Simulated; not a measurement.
# CHN₂ (sextet): one geometry, many settings

Aim: run CHN₂ (sextet) at one geometry under a spread of methods and options, and see what each costs and gives.

The runs use an electronic-structure code, Gaussian basis; the settings change from run to run.

28 further runs of the same task are left out: 6 for a known fault of the program, 9 that didn't finish, 13 set aside as unsound or not needed.

### Step 1. The geometry

The geometry is a PBE0/def2-TZVP stationary point (not a proven minimum) of the parent state, kept for this charge and spin.

4 atoms, charge 0, spin multiplicity 6.

Atoms are counted from 1 here; the program's logs count them from 0.

Bond lengths: C1–N2 1.321 Å, N2–N3 1.321 Å, N2–H4 1.033 Å. Angles: C1–N2–N3 129.0°, C1–N2–H4 119.2°, N3–N2–H4 111.8°.

### Step 2. NEVPT2(5,9)/6-31G

in.yaml reads:

```yaml
crystal:
  periodic: [false, false, false]
  atoms:
    - {symbol: C, position_ang: [0.000000, -0.252071, 1.248272]}
    - {symbol: N, position_ang: [0.000000, 0.334003, 0.064722]}
    - {symbol: N, position_ang: [0.000000, -0.216110, -1.136065]}
    - {symbol: H, position_ang: [0.000000, 1.365429, 0.013259]}
basis:
  gaussian: {orbitals: 6-31G}
magnetization: {spin_polarized: false, initial_magnetization: 5}
correlation: {method: sc_nevpt2, electrons: outside_noble_gas, active_space: {window: {electrons: 5, orbitals: 9}}}
scf: {lower_state_search: off}
```

The run is started by

```
$ dft run in.yaml --threads 1 --pin off --events-out ev --progress --plain --max-ram 2393MiB
```

The program printed:

```text
Functional definition: HF
  name "HF"
  cite "Fock, Z. Phys. 61, 126 (1930) doi:10.1007/BF01340294"
  parent pbe
  exchange = exact_x
  correlation = 0
these checks for a lower state are left out or cut short: stability, starts, cluster_reference, orbital_swaps, neighbouring_geometries, increment
427 factors; integrals over basis functions are off by at most 2.3e-4 eV
mean field evaluation 1: about -3997.1482 eV, gradient 1.6e1 eV
mean field evaluation 2: about -3997.2855 eV, gradient 1.6e1 eV
mean field evaluation 4: about -4000.1617 eV, gradient 2.7e0 eV
mean field evaluation 8: about -4000.2746 eV, gradient 2.1e-1 eV
mean field evaluation 16: about -4000.2750 eV, gradient 4.6e-6 eV
mean field -4000.27495938 eV, -147.0073932733 hartree, gradient 4.6e-6 eV, S^2 8.750000; 0 other end points of the search recorded, 0 dependent functions left out
reference -4000.27495938 eV, -147.0073932733 hartree; 13, 8 occupied and 16, 21 virtual orbitals, 427 factors
state -4000.47747618 eV, -147.0148356285 hartree
state -4000.47747618 eV, -147.0148356285 hartree; corrected -4005.37820200 eV, -147.1949339808 hartree
Total energy: -4005.37820200 eV, -147.1949339808 hartree
Checks for a lower state left out: stability, starts, cluster_reference, orbital_swaps, neighbouring_geometries, increment
```

Run time: 4 s. Hardware: 1 thread of AMD EPYC, shared host.

From the report: 66 determinants; active occupations 1.00, 1.00, 1.00, 1.00, 1.00, 0.00, 0.00, 0.00, 0.00.

### Step 3. HF/cc-pVDZ

Changes to in.yaml since step 2:

```diff
@@ -8,5 +8,5 @@
 basis:
-  gaussian: {orbitals: 6-31G}
+  gaussian: {orbitals: cc-pVDZ}
 magnetization: {spin_polarized: false, initial_magnetization: 5}
-correlation: {method: sc_nevpt2, electrons: outside_noble_gas, active_space: {window: {electrons: 5, orbitals: 9}}}
-scf: {lower_state_search: off}
+hamiltonian: {xc: hf}
+output: {orbitals: {seedname: orbitals}}
```

The command is unchanged.

The program printed:

```text
Functional definition: HF
  name "HF"
  cite "Fock, Z. Phys. 61, 126 (1930) doi:10.1007/BF01340294"
  parent pbe
  exchange = exact_x
  correlation = 0
450 factors; integrals over basis functions are off by at most 1.3e-3 eV
mean field evaluation 1: about -3998.8917 eV, gradient 1.6e1 eV
mean field evaluation 2: about -3998.8951 eV, gradient 1.6e1 eV
mean field evaluation 4: about -4001.8452 eV, gradient 3.0e0 eV
mean field evaluation 8: about -4001.9332 eV, gradient 2.0e-1 eV
mean field -4001.93366080 eV, -147.0683494264 hartree, gradient 9.7e-6 eV, S^2 8.750000; 0 other end points of the search recorded, 0 dependent functions left out
reference -4001.93366080 eV, -147.0683494264 hartree; 13, 8 occupied and 34, 39 virtual orbitals, 450 factors
Total energy: -4001.93366080 eV, -147.0683494264 hartree
```

Run time: 2 s. Hardware: 1 thread of AMD EPYC, shared host.

### Step 4. CCSD/6-31G

Changes to in.yaml since step 3:

```diff
@@ -8,5 +8,7 @@
 basis:
-  gaussian: {orbitals: cc-pVDZ}
+  gaussian: {orbitals: 6-31G}
 magnetization: {spin_polarized: false, initial_magnetization: 5}
-hamiltonian: {xc: hf}
-output: {orbitals: {seedname: orbitals}}
+hamiltonian: {xc: {name: B3LYP}}
+correlation: {method: ccsd, electrons: outside_noble_gas}
+scf: {lower_state_search: off}
+output: {forces: true}
```

Launched as before.

The program printed, shortened:

```text
Functional definition: B3LYP
  name "B3LYP"
  cite "Stephens, Devlin, Chabalowski & Frisch, J. Phys. Chem. 98, 11623 (1994) doi:10.1021/j100096a001"
  cite "Becke, Phys. Rev. A 38, 3098 (1988) doi:10.1103/PhysRevA.38.3098"
  cite "Lee, Yang & Parr, Phys. Rev. B 37, 785 (1988) doi:10.1103/PhysRevB.37.785"
  cite "Vosko, Wilk & Nusair, Can. J. Phys. 58, 1200 (1980) doi:10.1139/p80-159"
[...]
427 factors; integrals over basis functions are off by at most 2.3e-4 eV
[...]
mean field -4020.44830406 eV, -147.7487500166 hartree, gradient 6.3e-6 eV, S^2 8.750000; 0 other end points of the search recorded, 0 dependent functions left out
3 core orbitals not correlated: weight in the atoms' cores, before any rotation towards them, 1.000 or more for the frozen orbitals, at most 0.000 for the correlated occupied ones
reference -3999.81089763 eV, -146.9903393186 hartree; 10, 5 occupied and 16, 21 virtual orbitals, 427 factors
second order -5.43746549 eV of doubles, -0.46370509 eV of singles
cycle   1  -5.99395875 eV  change   -9.3e-2 eV  update   5.8e-2
[...]
cycle  13  -6.24296250 eV  change   -5.7e-8 eV  update   7.4e-7
[...]
Total energy: -4006.05386013 eV, -147.2197639589 hartree
Atom 0 at     0.000000    -0.252071     1.248272 Å, force    -0.000000    -2.904703     4.597128 eV/Å
Atom 1 at     0.000000     0.334003     0.064722 Å, force    -0.000000     5.732676    -1.406028 eV/Å
Atom 2 at     0.000000    -0.216110    -1.136065 Å, force    -0.000000    -2.354464    -3.413990 eV/Å
Atom 3 at     0.000000     1.365429     0.013259 Å, force    -0.000000    -0.473508     0.222890 eV/Å
Dipole moment:     0.000000     0.334514     0.313298 e Å
Checks for a lower state left out: starts, cluster_reference, orbital_swaps, neighbouring_geometries, increment
```

Run time: 10 s. Hardware: 1 thread of AMD EPYC, shared host.

From the report: correlation -6.2430 eV; T1 0.022; largest double amplitude 0.03. The orbitals are Kohn-Sham ones, so correlation energy and T1 don't compare with those on Hartree-Fock orbitals.

### Step 5. BCCD(T) on UHF/STO-3G

in.yaml reads:

```yaml
crystal:
  periodic: [false, false, false]
  atoms:
    - {symbol: C, position_ang: [0.000000, -0.252071, 1.248272]}
    - {symbol: N, position_ang: [0.000000, 0.334003, 0.064722]}
    - {symbol: N, position_ang: [0.000000, -0.216110, -1.136065]}
    - {symbol: H, position_ang: [0.000000, 1.365429, 0.013259]}
basis:
  gaussian: {orbitals: STO-3G}
magnetization: {spin_polarized: true, initial_magnetization: 5}
correlation: {method: bccd_t, electrons: outside_noble_gas}
output: {forces: true}
```

Same command.

The program printed, shortened:

```text
Functional definition: HF
  name "HF"
  cite "Fock, Z. Phys. 61, 126 (1930) doi:10.1007/BF01340294"
  parent pbe
[...]
222 factors; integrals over basis functions are off by at most 4.1e-5 eV
[...]
mean field -3951.18751517 eV, -145.2034629715 hartree, gradient 3.0e-6 eV, S^2 8.761510; 0 other end points of the search recorded, 0 dependent functions left out
3 core orbitals not correlated: weight in the atoms' cores, before any rotation towards them, 1.000 or more for the frozen orbitals, at most 0.000 for the correlated occupied ones
reference -3951.18751517 eV, -145.2034629715 hartree; 10, 5 occupied and 3, 8 virtual orbitals, 222 factors
second order -1.67914397 eV of doubles, -0.00000000 eV of singles
cycle   1  -2.03974167 eV  change   -3.6e-1 eV  update   4.9e-2
[...]
cycle  11  -2.24106668 eV  change   -2.1e-6 eV  update   2.2e-6
perturbative correction -0.03286005 eV, -0.0012075846 hartree
[...]
Total energy: -3953.46144191 eV, -145.2870282376 hartree
Atom 0 at     0.000000    -0.252071     1.248272 Å, force     0.000000    -3.906534     7.054407 eV/Å
Atom 1 at     0.000000     0.334003     0.064722 Å, force     0.000000     6.767318    -0.037134 eV/Å
Atom 2 at     0.000000    -0.216110    -1.136065 Å, force    -0.000000    -3.897229    -7.192386 eV/Å
Atom 3 at     0.000000     1.365429     0.013259 Å, force     0.000000     1.036444     0.175113 eV/Å
Dipole moment:     0.000000     0.218502     0.307738 e Å
```

It took 3.2 s on 1 thread of AMD EPYC, shared host.

From the report: ⟨S²⟩ of the determinant 8.762 (pure sextet: 8.75); correlation -2.2739 eV; largest double amplitude 0.04.

### Step 6. CCSD on UHF/cc-pVDZ

Changes to in.yaml since step 5:

```diff
@@ -8,5 +8,6 @@
 basis:
-  gaussian: {orbitals: STO-3G}
+  gaussian: {orbitals: cc-pVDZ}
 magnetization: {spin_polarized: true, initial_magnetization: 5}
-correlation: {method: bccd_t, electrons: outside_noble_gas}
+correlation: {method: ccsd, electrons: outside_noble_gas}
+scf: {lower_state_search: off}
 output: {forces: true}
```

Same command.

The program printed, shortened:

```text
Functional definition: HF
  name "HF"
  cite "Fock, Z. Phys. 61, 126 (1930) doi:10.1007/BF01340294"
  parent pbe
[...]
450 factors; integrals over basis functions are off by at most 1.3e-3 eV
[...]
mean field -4002.28504570 eV, -147.0812625833 hartree, gradient 2.9e-6 eV, S^2 8.775236; 0 other end points of the search recorded, 0 dependent functions left out
3 core orbitals not correlated: weight in the atoms' cores, before any rotation towards them, 1.000 or more for the frozen orbitals, at most 0.000 for the correlated occupied ones
reference -4002.28504570 eV, -147.0812625833 hartree; 10, 5 occupied and 34, 39 virtual orbitals, 450 factors
second order -8.40056075 eV of doubles, -0.00000000 eV of singles
cycle   1  -8.92937796 eV  change   -5.3e-1 eV  update   6.7e-2
[...]
cycle  14  -9.27195848 eV  change    2.7e-6 eV  update   1.2e-6
[...]
Total energy: -4011.55700418 eV, -147.4220007726 hartree
Atom 0 at     0.000000    -0.252071     1.248272 Å, force     0.000000    -2.561658     3.873976 eV/Å
Atom 1 at     0.000000     0.334003     0.064722 Å, force     0.000000     4.816754    -1.743154 eV/Å
Atom 2 at     0.000000    -0.216110    -1.136065 Å, force    -0.000000    -1.823126    -2.306479 eV/Å
Atom 3 at     0.000000     1.365429     0.013259 Å, force    -0.000000    -0.431971     0.175657 eV/Å
Dipole moment:     0.000000     0.325652     0.226125 e Å
Checks for a lower state left out: starts, cluster_reference, orbital_swaps, neighbouring_geometries, increment
```

Run time: 18 s. Hardware: 1 thread of AMD EPYC, shared host.

From the report: ⟨S²⟩ of the determinant 8.775 (pure sextet: 8.75); correlation -9.2720 eV; T1 0.018; largest double amplitude 0.03.

### Step 7. BCCD/cc-pVDZ

Changes to in.yaml since step 6:

```diff
@@ -10,4 +10,4 @@
 magnetization: {spin_polarized: true, initial_magnetization: 5}
-correlation: {method: ccsd, electrons: outside_noble_gas}
+hamiltonian: {xc: {name: B3LYP}}
+correlation: {method: bccd, electrons: valence}
 scf: {lower_state_search: off}
-output: {forces: true}
```

Launched as before.

The program printed, shortened:

```text
Functional definition: B3LYP
  name "B3LYP"
  cite "Stephens, Devlin, Chabalowski & Frisch, J. Phys. Chem. 98, 11623 (1994) doi:10.1021/j100096a001"
  cite "Becke, Phys. Rev. A 38, 3098 (1988) doi:10.1103/PhysRevA.38.3098"
  cite "Lee, Yang & Parr, Phys. Rev. B 37, 785 (1988) doi:10.1103/PhysRevB.37.785"
  cite "Vosko, Wilk & Nusair, Can. J. Phys. 58, 1200 (1980) doi:10.1139/p80-159"
[...]
450 factors; integrals over basis functions are off by at most 1.3e-3 eV
[...]
mean field -4022.01872641 eV, -147.8064619734 hartree, gradient 6.3e-6 eV, S^2 8.757982; 0 other end points of the search recorded, 0 dependent functions left out
3 core orbitals not correlated: weight in the atoms' cores, before any rotation towards them, 1.000 or more for the frozen orbitals, at most 0.000 for the correlated occupied ones
reference -4001.71586845 eV, -147.0603457052 hartree; 10, 5 occupied and 34, 39 virtual orbitals, 450 factors
second order -8.97867413 eV of doubles, -0.34912655 eV of singles
cycle   1  -9.51072182 eV  change   -1.8e-1 eV  update   6.3e-2
[...]
cycle  10  -9.78289846 eV  change    1.9e-5 eV  update   1.8e-5
Total energy: -4011.49876691 eV, -147.4198605926 hartree
Checks for a lower state left out: stability, starts, cluster_reference, orbital_swaps, neighbouring_geometries, increment
```

It took 8.6 s on 1 thread of AMD EPYC, shared host.

From the report: ⟨S²⟩ of the determinant 8.758 (pure sextet: 8.75); correlation -9.7829 eV; largest double amplitude 0.02.

### Step 8. BCCD(T) on UHF/cc-pVDZ

Changes to in.yaml since step 7:

```diff
@@ -10,4 +10,3 @@
 magnetization: {spin_polarized: true, initial_magnetization: 5}
-hamiltonian: {xc: {name: B3LYP}}
-correlation: {method: bccd, electrons: valence}
-scf: {lower_state_search: off}
+correlation: {method: bccd_t, electrons: outside_noble_gas}
+scf: {omitted_lower_state_checks: [cluster_reference]}
```

The command is unchanged.

The program printed, shortened:

```text
Functional definition: HF
  name "HF"
  cite "Fock, Z. Phys. 61, 126 (1930) doi:10.1007/BF01340294"
  parent pbe
[...]
450 factors; integrals over basis functions are off by at most 1.3e-3 eV
[...]
mean field -4002.28504570 eV, -147.0812625833 hartree, gradient 2.9e-6 eV, S^2 8.775236; 1 other end points of the search recorded, 0 dependent functions left out
3 core orbitals not correlated: weight in the atoms' cores, before any rotation towards them, 1.000 or more for the frozen orbitals, at most 0.000 for the correlated occupied ones
reference -4002.28504570 eV, -147.0812625833 hartree; 10, 5 occupied and 34, 39 virtual orbitals, 450 factors
second order -8.40056075 eV of doubles, -0.00000000 eV of singles
cycle   1  -8.95773999 eV  change   -5.6e-1 eV  update   6.7e-2
[...]
cycle  12  -9.25450648 eV  change    8.6e-6 eV  update   9.1e-6
perturbative correction -0.26020992 eV, -0.0095625381 hartree
Total energy: -4011.79976210 eV, -147.4309219616 hartree
Checks for a lower state left out: cluster_reference
```

Wall time 9.5 s (1 thread of AMD EPYC, shared host).

From the report: ⟨S²⟩ of the determinant 8.775 (pure sextet: 8.75); correlation -9.5147 eV; largest double amplitude 0.02.

### Step 9. CCSD/STO-3G

Changes to in.yaml since step 8:

```diff
@@ -8,5 +8,5 @@
 basis:
-  gaussian: {orbitals: cc-pVDZ}
+  gaussian: {orbitals: STO-3G, fitting: {mean_field: def2-universal-jkfit}}
 magnetization: {spin_polarized: true, initial_magnetization: 5}
-correlation: {method: bccd_t, electrons: outside_noble_gas}
-scf: {omitted_lower_state_checks: [cluster_reference]}
+hamiltonian: {xc: {name: r2SCAN}}
+correlation: {method: ccsd, electrons: valence}
```

The command is unchanged.

The program printed, shortened:

```text
Functional definition: r2SCAN
  name "r2SCAN"
  cite "Furness, Kaplan, Ning, Perdew & Sun, J. Phys. Chem. Lett. 11, 8208 (2020) doi:10.1021/acs.jpclett.0c02405"
  cite "Furness, Kaplan, Ning, Perdew & Sun, J. Phys. Chem. Lett. 11, 9248 (2020) doi:10.1021/acs.jpclett.0c03077"
  parent r2scan
[...]
247 factors; integrals over basis functions are off by at most 4.4e-3 eV
[...]
mean field -3968.12047928 eV, -145.8257379248 hartree, gradient 2.3e-6 eV, S^2 8.755024; 0 other end points of the search recorded, 0 dependent functions left out
3 core orbitals not correlated: weight in the atoms' cores, before any rotation towards them, 1.000 or more for the frozen orbitals, at most 0.000 for the correlated occupied ones
reference -3950.84892737 eV, -145.1910200992 hartree; 10, 5 occupied and 3, 8 virtual orbitals, 247 factors
second order -1.93162463 eV of doubles, -0.19040721 eV of singles
cycle   1  -2.41054442 eV  change   -2.9e-1 eV  update   4.0e-2
[...]
cycle   9  -2.57017736 eV  change    3.2e-6 eV  update   1.0e-5
Total energy: -3953.41910473 eV, -145.2854723752 hartree
```

Wall time 6.5 s (1 thread of AMD EPYC, shared host).

From the report: ⟨S²⟩ of the determinant 8.755 (pure sextet: 8.75); correlation -2.5702 eV; T1 0.016; largest double amplitude 0.04. The orbitals are Kohn-Sham ones, so correlation energy and T1 don't compare with those on Hartree-Fock orbitals.

### Step 10. CCSD on ROHF/cc-pVDZ

in.yaml reads:

```yaml
crystal:
  periodic: [false, false, false]
  atoms:
    - {symbol: C, position_ang: [0.000000, -0.252071, 1.248272]}
    - {symbol: N, position_ang: [0.000000, 0.334003, 0.064722]}
    - {symbol: N, position_ang: [0.000000, -0.216110, -1.136065]}
    - {symbol: H, position_ang: [0.000000, 1.365429, 0.013259]}
basis:
  gaussian: {orbitals: cc-pVDZ}
magnetization: {spin_polarized: false, initial_magnetization: 5}
correlation: {method: ccsd, electrons: outside_noble_gas}
accuracy: high
scf: {lower_state_search: light}
```

The command is unchanged.

The program printed, shortened:

```text
Functional definition: HF
  name "HF"
  cite "Fock, Z. Phys. 61, 126 (1930) doi:10.1007/BF01340294"
  parent pbe
[...]
1038 factors; integrals over basis functions are off by at most 3.4e-9 eV
[...]
mean field -4001.93375718 eV, -147.0683529684 hartree, gradient 2.2e-8 eV, S^2 8.750000; 0 other end points of the search recorded, 0 dependent functions left out
[...]
3 core orbitals not correlated: weight in the atoms' cores, before any rotation towards them, 1.000 or more for the frozen orbitals, at most 0.000 for the correlated occupied ones
reference -4001.93375718 eV, -147.0683529684 hartree; 10, 5 occupied and 34, 39 virtual orbitals, 1038 factors
second order -8.56536591 eV of doubles, -0.21883659 eV of singles
cycle   1  -9.28777739 eV  change   -5.0e-1 eV  update   6.9e-2
[...]
cycle  24  -9.61483282 eV  change  -1.5e-10 eV  update  8.1e-10
Total energy: -4011.54859000 eV, -147.4216915573 hartree
```

It took 14 s on 1 thread of AMD EPYC, shared host.

From the report: correlation -9.6148 eV; T1 0.024; largest double amplitude 0.03.

### Step 11. All runs side by side

Where basis and cores are those of an earlier UCCSDT(Q)/cc-pVDZ run (-4011.8392 eV), and the state is the same kind, the miss against it is given.

```tsv
level	correlated	functions	energy (eV)	from UCCSDT(Q) (meV)	time
NEVPT2(5,9)/6-31G	outside noble gas	29	-4005.3782		4 s
HF/cc-pVDZ		47	-4001.9337	9905.6	2 s
CCSD/6-31G (on B3LYP orbitals)	outside noble gas	29	-4006.0539		10 s
BCCD(T) on UHF/STO-3G	outside noble gas	16	-3953.4614		3.2 s
CCSD on UHF/cc-pVDZ	outside noble gas	47	-4011.5570	282.2	18 s
BCCD/cc-pVDZ (on B3LYP orbitals)	valence	47	-4011.4988	340.5	8.6 s
BCCD(T) on UHF/cc-pVDZ	outside noble gas	47	-4011.7998	39.5	9.5 s
CCSD/STO-3G (on r2SCAN orbitals)	valence	16	-3953.4191		6.5 s
CCSD on ROHF/cc-pVDZ	outside noble gas	47	-4011.5486	290.6	14 s
```

### Step 12. Outcome

```
quantity                      value
    runs                          9
quickest            HF/cc-pVDZ, 2 s
 slowest  CCSD on UHF/cc-pVDZ, 18 s
```

In words: Total energies in different bases, with other cores or another treatment of relativity can't be set against each other. CCSD on UHF/cc-pVDZ took 9 times as long as HF/cc-pVDZ; the jobs differ in more than the method. Among the correlated runs with a miss given, it spans +39 to +340 meV. Hartree-Fock, CASSCF and CASCI lack dynamic correlation by design. Cores frozen from Kohn-Sham orbitals shift the total energy.
